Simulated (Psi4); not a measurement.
**C4H6 (SMILES CC1=CC1): B3LYP/6-31G(d) (Cartesian functions)**

What is the vertical ionisation energy of C4H6 at B3LYP/6-31G* (Cartesian functions)? 

The results are computed with Psi4 1.11.

1 further run of the same task is left out (set aside as unsound or not needed). Runs told in other sessions of the task aren't counted.

**The experiment to reproduce.**

NIST CCCBDB quotes, for the gas: dipole moment 0.84 D.

How close the calculation comes is told below.

## Step 1: The system as given

The species is C4H6 (10 atoms), meant as a singlet with charge 0. SMILES: `CC1=CC1`. The coordinates come from a PBE0-D4/def2-TZVP relaxation.

Bond lengths: C1–C2 1.466 Å, C2–C3 1.289 Å, C2–C4 1.499 Å, C3–C4 1.499 Å, C1–H5 1.091 Å, C1–H6 1.094 Å, C1–H7 1.094 Å, C3–H8 1.077 Å, C4–H9 1.092 Å, C4–H10 1.092 Å. Some angles: C1–C2–C3 152.0°, C1–C2–C4 143.5°, C3–C2–C4 64.5°, C2–C3–C4 64.5°, C2–C4–C3 50.9°, C2–C1–H5 111.7°, C2–C1–H6 110.4°, C2–C1–H7 110.4°, C2–C3–H8 150.2°, C4–C3–H8 145.2°.

## Step 2: A single-point energy at B3LYP/6-31G(d) (Cartesian functions)

File calc.inp:

```
memory 2.2 GB

molecule m {
  0 1
  C     -1.98799188     1.44460114    -1.31524938
  C     -0.14643488    -0.24919818    -0.12400383
  C      0.74500563    -2.46607370     0.34918359
  C      2.15802944    -0.30940486     1.52139961
  H     -3.39311664     0.39774955    -2.40282456
  H     -2.96138981     2.57184167     0.11893936
  H     -1.03109127     2.77784071    -2.57288102
  H      0.65673652    -4.48743814     0.13556895
  H      1.97808972     0.05580361     3.54457819
  H      3.98218207     0.26429710     0.74525129
  units au
  symmetry c1
  no_reorient
  no_com
}

set puream false
set e_convergence 1e-09
set d_convergence 1e-08
set scf_type pk
set dft_radial_points 99
set dft_spherical_points 590

energy_value, wavefunction = energy("b3lyp/6-31G*", return_wfn=True)
print_variables()
```

Started as:

```sh
psi4 -i calc.inp -o calc.out -n 1
```

calc.out:

```text
Psi4 1.11 release

   => Loading Basis Set <=

    Name: 6-31G*
    Role: ORBITAL
    Keyword: BASIS

         ---------------------------------------------------------
                                   SCF
                              RKS Reference
                        1 Threads,   2098 MiB Core
         ---------------------------------------------------------

  ==> Geometry <==

    Molecular point group: c1
    Full point group: C1

    Geometry (in Bohr), charge = 0, multiplicity = 1:

       Center              X                  Y                   Z               Mass
    ------------   -----------------  -----------------  -----------------  -----------------
         C           -1.987991880000     1.444601140000    -1.315249380000    12.000000000000
         C           -0.146434880000    -0.249198180000    -0.124003830000    12.000000000000
         C            0.745005630000    -2.466073700000     0.349183590000    12.000000000000
         C            2.158029440000    -0.309404860000     1.521399610000    12.000000000000
         H           -3.393116640000     0.397749550000    -2.402824560000     1.007825032230
         H           -2.961389810000     2.571841670000     0.118939360000     1.007825032230
         H           -1.031091270000     2.777840710000    -2.572881020000     1.007825032230
         H            0.656736520000    -4.487438140000     0.135568950000     1.007825032230
         H            1.978089720000     0.055803610000     3.544578190000     1.007825032230
         H            3.982182070000     0.264297100000     0.745251290000     1.007825032230

  Running in c1 symmetry.

  Rotational constants: A =      0.68290  B =      0.21026  C =      0.17133 [cm^-1]
  Rotational constants: A =  20472.79344  B =   6303.54773  C =   5136.31274 [MHz]
  Nuclear repulsion =  108.734770454525190

  Charge       = 0
  Multiplicity = 1
  Electrons    = 30
  Nalpha       = 15
  Nbeta        = 15

  ==> Algorithm <==

  SCF Algorithm Type is PK.
  DIIS enabled.
  MOM disabled.
  Fractional occupation disabled.
  Guess Type is SAD.
  Energy threshold   = 1.00e-09
  Density threshold  = 1.00e-08
  Integral threshold = 1.00e-12

  ==> Primary Basis <==

  Basis Set: 6-31G*
    Blend: 6-31G*
    Number of shells: 36
    Number of basis functions: 72
    Number of Cartesian functions: 72
    Spherical Harmonics?: false
    Max angular momentum: 2

  ==> DFT Potential <==

   => LibXC <=

    Version 7.1.2

   => Composite Functional: B3LYP <=

    B3LYP Hyb-GGA Exchange-Correlation Functional

    Deriv               =              1
    GGA                 =           TRUE
    Meta                =          FALSE

    Exchange Hybrid     =           TRUE
    MP2 Hybrid          =          FALSE

   => Exchange Functionals <=

    0.0800   Slater exchange
    0.7200         Becke 88

   => Exact (HF) Exchange <=

    0.2000               HF

   => Correlation Functionals <=

    0.1900   Vosko, Wilk & Nusair (VWN5_RPA)
    0.8100   Lee, Yang & Parr

   => LibXC Density Thresholds  <==

    XC_HYB_GGA_XC_B3LYP:  1.00E-15

   => Molecular Quadrature <=

    Radial Scheme          =       TREUTLER
    Pruning Scheme         =           NONE
    Nuclear Scheme         =       TREUTLER

    Blocking Scheme        =         OCTREE
    BS radius alpha        =              1
    Pruning alpha          =              1
    Radial Points          =             99
    Spherical Points       =            590
    Total Points           =         548207
    Total Blocks           =           3899
    Max Points             =            256
    Max Functions          =             72
    Weights Tolerance      =       1.00E-15

  ==> Integral Setup <==

  Using in-core PK algorithm.
   Calculation information:
      Number of atoms:                  10
      Number of AO shells:              36
      Number of primitives:             84
      Number of atomic orbitals:        72
      Number of basis functions:        72

      Integral cutoff                 1.00e-12
      Number of threads:                 1

  Performing in-core PK
  Using 6909012 doubles for integral storage.
  We computed 217431 shell quartets total.
  Whereas there are 222111 unique shell quartets.

  ==> DiskJK: Disk-Based J/K Matrices <==

    J tasked:                  Yes
    K tasked:                  Yes
    wK tasked:                  No
    Memory [MiB]:              545
    Schwarz Cutoff:          1E-12

  Cached 100.0% of DFT collocation blocks in 1.004 [GiB].

  Minimum eigenvalue in the overlap matrix is 1.5011375848E-03.
  Reciprocal condition number of the overlap matrix is 2.0576892137E-04.
    Using symmetric orthogonalization.

  ==> Pre-Iterations <==

  SCF Guess: Superposition of Atomic Densities via on-the-fly atomic UHF (no occupation information).

   -------------------------
    Irrep   Nso     Nmo
   -------------------------
     A         72      72
   -------------------------
    Total      72      72
   -------------------------

  ==> Iterations <==

                        Total Energy        Delta E     RMS |[F,P]|

   @RKS iter SAD:  -155.53894444940181   -1.55539e+02   0.00000e+00
   @RKS iter   1:  -155.64224995860181   -1.03306e-01   1.02698e-02 DIIS/ADIIS
   @RKS iter   2:  -155.58413839929381    5.81116e-02   1.12029e-02 DIIS/ADIIS
   @RKS iter   3:  -155.94095937943229   -3.56821e-01   1.11609e-03 DIIS/ADIIS
   @RKS iter   4:  -155.94264058358527   -1.68120e-03   7.79982e-04 DIIS/ADIIS
   @RKS iter   5:  -155.94414252885213   -1.50195e-03   1.37840e-04 DIIS/ADIIS
   @RKS iter   6:  -155.94418938330725   -4.68545e-05   3.19977e-05 DIIS
   @RKS iter   7:  -155.94419197267729   -2.58937e-06   5.14067e-06 DIIS
   @RKS iter   8:  -155.94419202717330   -5.44960e-08   2.28515e-06 DIIS
   @RKS iter   9:  -155.94419204054461   -1.33713e-08   1.99705e-07 DIIS
   @RKS iter  10:  -155.94419204065622   -1.11612e-10   3.08351e-08 DIIS
   @RKS iter  11:  -155.94419204065869   -2.47269e-12   6.79226e-09 DIIS
  Energy and wave function converged.

  ==> Post-Iterations <==

   Electrons on quadrature grid:
      Ntotal   =   30.0000001347 ; deviation = 1.347e-07

    Orbital Energies [Eh]
    ---------------------

    Doubly Occupied:

       1A    -10.195969     2A    -10.192449     3A    -10.184951
       4A    -10.183646     5A     -0.865413     6A     -0.731631
       7A     -0.585461     8A     -0.528617     9A     -0.463819
      10A     -0.440873    11A     -0.426568    12A     -0.402107
      13A     -0.324123    14A     -0.278633    15A     -0.233749

    Virtual:

      16A      0.031050    17A      0.115720    18A      0.135272
      19A      0.143800    20A      0.149905    21A      0.172098
      22A      0.202490    23A      0.208600    24A      0.232834
      25A      0.278594    26A      0.376487    27A      0.464032
      28A      0.519107    29A      0.534901    30A      0.555373
      31A      0.608906    32A      0.626794    33A      0.670221
      34A      0.684387    35A      0.729804    36A      0.761291
      37A      0.763462    38A      0.842716    39A      0.864704
      40A      0.880976    41A      0.884588    42A      0.911594
      43A      0.942140    44A      0.976248    45A      1.063534
      46A      1.164217    47A      1.298735    48A      1.382797
      49A      1.472059    50A      1.544958    51A      1.639883
      52A      1.712881    53A      1.760998    54A      1.876846
      55A      1.877063    56A      2.028847    57A      2.063359
      58A      2.086157    59A      2.177286    60A      2.218657
      61A      2.264392    62A      2.416065    63A      2.439679
      64A      2.480926    65A      2.607976    66A      2.609678
      67A      2.931921    68A      3.118143    69A      4.095642
      70A      4.215867    71A      4.403313    72A      4.583066

    Final Occupation by Irrep:
              A
    DOCC [    15 ]
    NA   [    15 ]
    NB   [    15 ]

  @RKS Final Energy:  -155.94419204065869

   => Energetics <=

    Nuclear Repulsion Energy =            108.7347704545251901
    One-Electron Energy =                -423.3613890611424040
    Two-Electron Energy =                 178.0396200131028479
    DFT Exchange-Correlation Energy =     -19.3571934471443043
    Empirical Dispersion Energy =           0.0000000000000000
    VV10 Nonlocal Energy =                  0.0000000000000000
    Total Energy =                       -155.9441920406586917

Computation Completed

Properties will be evaluated at   0.000000,   0.000000,   0.000000 [a0]

Properties computed using the SCF density matrix

 Multipole Moments:

 ------------------------------------------------------------------------------------
     Multipole            Electronic (a.u.)      Nuclear  (a.u.)        Total (a.u.)
 ------------------------------------------------------------------------------------

 L = 1.  Multiply by 2.5417464519 to convert [e a0] to [Debye]
 Dipole X            :         -4.1285586            3.8430605           -0.2854982
 Dipole Y            :          7.9692460           -7.9003591            0.0688869
 Dipole Z            :         -2.3555919            2.1566122           -0.1989797
 Magnitude           :                                                    0.3547500

 ------------------------------------------------------------------------------------

	total time  =         12 seconds =       0.20 minutes

  Variable Map:
  ----------------------------------------------------------------------------
  "CURRENT ENERGY"              =>    -155.944192040659
  "CURRENT REFERENCE ENERGY"    =>    -155.944192040659
  "DD SOLVATION ENERGY"         =>       0.000000000000
  "DFT FUNCTIONAL TOTAL ENERGY" =>    -155.944192040659
  "DFT TOTAL ENERGY"            =>    -155.944192040659
  "DFT VV10 ENERGY"             =>       0.000000000000
  "DFT XC ENERGY"               =>     -19.357193447144
  "GRID ELECTRONS ALPHA"        =>      15.000000067356
  "GRID ELECTRONS BETA"         =>      15.000000067356
  "GRID ELECTRONS TOTAL"        =>      30.000000134712
  "NUCLEAR REPULSION ENERGY"    =>     108.734770454525
  "ONE-ELECTRON ENERGY"         =>    -423.361389061142
  "PCM POLARIZATION ENERGY"     =>       0.000000000000
  "PE ENERGY"                   =>       0.000000000000
  "SCF ITERATION ENERGY"        =>    -155.944192040659
  "SCF ITERATIONS"              =>      11.000000000000
  "SCF TOTAL ENERGY"            =>    -155.944192040659
  "TWO-ELECTRON ENERGY"         =>     178.039620013103
  "XC GRID RADIAL POINTS"       =>      99.000000000000
  "XC GRID SPHERICAL POINTS"    =>     590.000000000000
  "XC GRID TOTAL POINTS"        =>  548207.000000000000

  Array Variable Map:
  ----------------------------------------------------------------------------
  "CURRENT DIPOLE"              =>      -0.285498151458 ... -0.198979722664 1 by 3
  "SCF DIPOLE"                  =>      -0.285498151458 ... -0.198979722664 1 by 3
  "SCF TOTAL ENERGIES"          =>    -155.538944449402 ... -155.944192040659 1 by 12

    Psi4 run time: 0:00:12.19
```

It took 13 s on 1 thread of Intel Xeon 6975P-C (Granite Rapids), shared host; peak memory 1.3 GiB.

[end of part 1 of 2]
